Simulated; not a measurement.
CoSi in space group P2_13 (No. 198; Co on 4a, Si on 4a), the unnamed program at the PBEsol level (PAW), all energies at zero smearing, with the estimated change up to a 700 eV cutoff added, with one set of potentials and settings (totals compare only within such a set). Cell of 8 atoms (4 Co, 4 Si): -22863.800 eV.

```
element                                reference phase  E (eV/atom)
-------  ---------------------------------------------  -----------
Co       P6_3/mmc, 2 atoms in the cell, spin-polarised   -5093.0002
Si                          Fd-3m, 2 atoms in the cell    -621.4938
```

Formation energy per atom, worked out: (-22863.800 − 4×(-5093.0002) − 4×(-621.4938))/8 = -0.728 eV/atom (-70 kJ per mol of atoms), at 0 K, without zero-point energy or fitted corrections.

Measured, for comparison: ΔH_f (eV/atom) -0.51 [room temperature; 298 K; as given in Amanda Wang, Ryan Kingsbury, Matthew McDermott et al., Scientific Reports (2021), doi:10.1038/s41598-021-94550-5] against -0.73. The calculation is for a static lattice.

Symmetry was held in the PBEsol relaxation. The run is not spin-polarised. The references are the lowest solids computed at this level, not always the standard phases.

Potentials: the earlier of the program's two PAW sets. The files were generated under PBE; for other functionals the program regenerates the frozen cores, and for LDA and PBEsol the local potential too.
